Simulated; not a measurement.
# SiO (singlet): one geometry, many settings at distance Si1–O2 = 1.355 Å

What do other methods and options give for SiO (singlet) at this geometry, and how long do they take?

Method: the settings change from run to run; program: unnamed code, Gaussian basis.

24 further runs of the same task are left out: 3 for a known fault of the program, 17 that didn't finish, 4 set aside as unsound or not needed.

**1. The system**

The geometry derives from a PBE0/def2-TZVP stationary point (not a proven minimum). One bond is set to the value named and the two fragments are kept rigid.

2 atoms, charge 0, spin multiplicity 1.

Atoms are counted from 1 here; the program's logs count them from 0.

Bond lengths: Si1–O2 1.355 Å.

**2. BCCD on RHF/6-31G**

in.yaml

```yaml
crystal:
  periodic: [false, false, false]
  atoms:
    - {symbol: Si, position_ang: [0.000000, 0.000000, 0.000000]}
    - {symbol: O, position_ang: [0.000000, 0.000000, 1.355000]}
basis:
  gaussian: {orbitals: 6-31G, fitting: {mean_field: def2-universal-jkfit}, point_charges: [{charge: 1.00, position_ang: [4.130, -0.993, -0.408]}]}
magnetization: {spin_polarized: false}
correlation: {method: bccd, electrons: outside_noble_gas}
output: {forces: true}
```

The run is started by

```console
$ dft run in.yaml --threads 1 --pin off --events-out ev --progress --plain --max-ram 2393MiB
```

Log, shortened:

```text
Functional definition: HF
  name "HF"
  cite "Fock, Z. Phys. 61, 126 (1930) doi:10.1007/BF01340294"
  parent pbe
[...]
205 factors; integrals over basis functions are off by at most 2.4e-3 eV
[...]
mean field -9895.09374999 eV, -363.6379881769 hartree, gradient 9.7e-7 eV, S^2 0.000000; 0 other end points of the search recorded, 0 dependent functions left out
6 core orbitals not correlated: weight in the atoms' cores, before any rotation towards them, 1.000 or more for the frozen orbitals, at most 0.000 for the correlated occupied ones
reference -9895.09374999 eV, -363.6379881769 hartree; 5, 5 occupied and 11, 11 virtual orbitals, 205 factors
second order -5.01699429 eV of doubles, -0.00000000 eV of singles
cycle   1  -4.49076831 eV  change    5.3e-1 eV  update   1.2e-1
[...]
cycle  10  -4.86915547 eV  change   -1.8e-7 eV  update   3.2e-6
[...]
Total energy: -9899.96290546 eV, -363.8169263399 hartree
Atom 0 at     0.000000     0.000000     0.000000 Å, force    -0.195168     0.046925   -21.379083 eV/Å
Atom 1 at     0.000000     0.000000     1.355000 Å, force     0.155591    -0.037410    21.331945 eV/Å
Dipole moment:    -0.165618     0.039820    -0.514922 e Å
```

It took 0.18 s on 1 thread of Arm Neoverse V2, shared host.

From the report: correlation -4.8692 eV; largest double amplitude 0.07.

**3. BCCD(T) on RHF/6-31G**

in.yaml

```yaml
crystal:
  periodic: [false, false, false]
  atoms:
    - {symbol: Si, position_ang: [0.000000, 0.000000, 0.000000]}
    - {symbol: O, position_ang: [0.000000, 0.000000, 1.355000]}
basis:
  gaussian: {orbitals: 6-31G, fitting: {mean_field: def2-universal-jkfit}}
magnetization: {spin_polarized: false}
correlation: {method: bccd_t, electrons: outside_noble_gas}
scf: {lower_state_search: full}
```

Launched as before.

Log, shortened:

```text
Functional definition: HF
  name "HF"
  cite "Fock, Z. Phys. 61, 126 (1930) doi:10.1007/BF01340294"
  parent pbe
[...]
205 factors; integrals over basis functions are off by at most 2.4e-3 eV
[...]
mean field -9895.23292735 eV, -363.6431028503 hartree, gradient 2.9e-6 eV, S^2 0.000000; 0 other end points of the search recorded, 0 dependent functions left out
6 core orbitals not correlated: weight in the atoms' cores, before any rotation towards them, 1.000 or more for the frozen orbitals, at most 0.000 for the correlated occupied ones
reference -9895.23292735 eV, -363.6431028503 hartree; 5, 5 occupied and 11, 11 virtual orbitals, 205 factors
second order -4.96092013 eV of doubles, -0.00000000 eV of singles
cycle   1  -4.46992438 eV  change    4.9e-1 eV  update   1.2e-1
[...]
cycle   9  -4.83298958 eV  change   -3.1e-6 eV  update   1.0e-5
perturbative correction -0.22919815 eV, -0.0084228767 hartree
Total energy: -9900.29511508 eV, -363.8291348182 hartree
```

Wall time 0.15 s (1 thread of Arm Neoverse V2, shared host).

From the report: correlation -5.0622 eV; largest double amplitude 0.07.

**4. CCSD on RHF/6-31G**

in.yaml

```yaml
crystal:
  periodic: [false, false, false]
  atoms:
    - {symbol: Si, position_ang: [0.000000, 0.000000, 0.000000]}
    - {symbol: O, position_ang: [0.000000, 0.000000, 1.355000]}
basis:
  gaussian: {orbitals: 6-31G}
magnetization: {spin_polarized: false}
correlation: {method: ccsd, electrons: outside_noble_gas}
output: {forces: true}
```

The command is unchanged.

Log, shortened:

```text
Functional definition: HF
  name "HF"
  cite "Fock, Z. Phys. 61, 126 (1930) doi:10.1007/BF01340294"
  parent pbe
[...]
218 factors; integrals over basis functions are off by at most 1.1e-4 eV
[...]
mean field -9895.23424607 eV, -363.6431513124 hartree, gradient 1.8e-6 eV, S^2 0.000000; 0 other end points of the search recorded, 0 dependent functions left out
6 core orbitals not correlated: weight in the atoms' cores, before any rotation towards them, 1.000 or more for the frozen orbitals, at most 0.000 for the correlated occupied ones
reference -9895.23424607 eV, -363.6431513124 hartree; 5, 5 occupied and 11, 11 virtual orbitals, 218 factors
second order -4.96078297 eV of doubles, -0.00000000 eV of singles
cycle   1  -4.53278240 eV  change    4.3e-1 eV  update   1.2e-1
[...]
cycle  10  -4.87427351 eV  change    2.6e-6 eV  update   1.9e-6
[...]
Total energy: -9900.10851958 eV, -363.8222775601 hartree
Atom 0 at     0.000000     0.000000     0.000000 Å, force    -0.000000    -0.000000   -21.511299 eV/Å
Atom 1 at     0.000000     0.000000     1.355000 Å, force    -0.000000     0.000000    21.511299 eV/Å
Dipole moment:     0.000000     0.000000    -0.541726 e Å
```

Wall time 0.18 s (1 thread of Arm Neoverse V2, shared host).

From the report: correlation -4.8743 eV; T1 0.024; largest double amplitude 0.07.

**5. MP2 on RHF/pcseg-2**

in.yaml

```yaml
crystal:
  periodic: [false, false, false]
  atoms:
    - {symbol: Si, position_ang: [0.000000, 0.000000, 0.000000]}
    - {symbol: O, position_ang: [0.000000, 0.000000, 1.355000]}
basis:
  gaussian: {orbitals: pcseg-2}
magnetization: {spin_polarized: false}
hamiltonian: {pseudopotentials: {relativity: none}}
correlation: {method: mp2, electrons: outside_noble_gas}
accuracy: high
```

The command is unchanged.

Log:

```text
Functional definition: HF
  name "HF"
  cite "Fock, Z. Phys. 61, 126 (1930) doi:10.1007/BF01340294"
  parent pbe
  exchange = exact_x
  correlation = 0
930 factors; integrals over basis functions are off by at most 3.4e-9 eV
mean field evaluation 1: about -9895.2468 eV, gradient 5.0e1 eV
mean field evaluation 2: about -9895.2503 eV, gradient 5.0e1 eV
mean field evaluation 4: about -9899.7653 eV, gradient 2.5e0 eV
mean field evaluation 8: about -9899.7915 eV, gradient 7.9e-2 eV
mean field evaluation 16: about -9899.7916 eV, gradient 1.2e-8 eV
mean field -9899.79156057 eV, -363.8106295312 hartree, gradient 1.2e-8 eV, S^2 0.000000; 0 other end points of the search recorded, 0 dependent functions left out
6 core orbitals not correlated: weight in the atoms' cores, before any rotation towards them, 1.000 or more for the frozen orbitals, at most 0.000 for the correlated occupied ones
reference -9899.79156057 eV, -363.8106295312 hartree; 5, 5 occupied and 53, 53 virtual orbitals, 930 factors
second order -8.46105533 eV of doubles, -0.00000000 eV of singles
Total energy: -9908.25261589 eV, -364.1215675793 hartree
```

Wall time 0.57 s (1 thread of Arm Neoverse V2, shared host).

**6. BCCD on RHF/cc-pVTZ**

in.yaml

```yaml
crystal:
  periodic: [false, false, false]
  atoms:
    - {symbol: Si, position_ang: [0.000000, 0.000000, 0.000000]}
    - {symbol: O, position_ang: [0.000000, 0.000000, 1.355000]}
basis:
  gaussian: {orbitals: cc-pVTZ}
magnetization: {spin_polarized: false}
correlation: {method: bccd, electrons: valence}
accuracy: high
```

Launched as before.

Log, shortened:

```text
Functional definition: HF
  name "HF"
  cite "Fock, Z. Phys. 61, 126 (1930) doi:10.1007/BF01340294"
  parent pbe
[...]
900 factors; integrals over basis functions are off by at most 3.5e-9 eV
[...]
mean field -9899.79468388 eV, -363.8107443106 hartree, gradient 2.5e-8 eV, S^2 0.000000; 0 other end points of the search recorded, 0 dependent functions left out
6 core orbitals not correlated: weight in the atoms' cores, before any rotation towards them, 1.000 or more for the frozen orbitals, at most 0.000 for the correlated occupied ones
reference -9899.79468388 eV, -363.8107443106 hartree; 5, 5 occupied and 53, 53 virtual orbitals, 900 factors
second order -8.70161022 eV of doubles, -0.00000000 eV of singles
cycle   1  -8.52468654 eV  change    1.8e-1 eV  update   9.6e-2
[...]
cycle  21  -8.86012057 eV  change   -1.1e-9 eV  update   1.0e-9
Total energy: -9908.65480445 eV, -364.1363477361 hartree
```

Run time: 1.5 s. Hardware: 1 thread of Arm Neoverse V2, shared host.

From the report: correlation -8.8601 eV; largest double amplitude 0.08.

**7. All runs side by side**

Where basis and cores are those of an earlier FCI/6-31G run (-9900.3195 eV), and the state is the same kind, the miss against it is given.

| level | correlated | functions | energy (eV) | from FCI (meV) | time |
| --- | --- | --- | --- | --- | --- |
| BCCD on RHF/6-31G (beside a point charge) | outside noble gas | 22 | -9899.9629 |  | 0.18 s |
| BCCD(T) on RHF/6-31G | outside noble gas | 22 | -9900.2951 | 24.4 | 0.15 s |
| CCSD on RHF/6-31G | outside noble gas | 22 | -9900.1085 | 211.0 | 0.18 s |
| MP2 on RHF/pcseg-2 | outside noble gas | 64 | -9908.2526 |  | 0.57 s |
| BCCD on RHF/cc-pVTZ | valence | 64 | -9908.6548 |  | 1.5 s |

**8. What came out**

```
quantity                         value
    runs                             5
quickest  BCCD(T) on RHF/6-31G, 0.15 s
 slowest    BCCD on RHF/cc-pVTZ, 1.5 s
```

What this shows: Total energies in different bases, with other cores or another treatment of relativity can't be set against each other. BCCD on RHF/cc-pVTZ took 10 times as long as BCCD(T) on RHF/6-31G; the jobs differ in more than the method. Among the correlated runs with a miss given, it spans +24 to +211 meV.
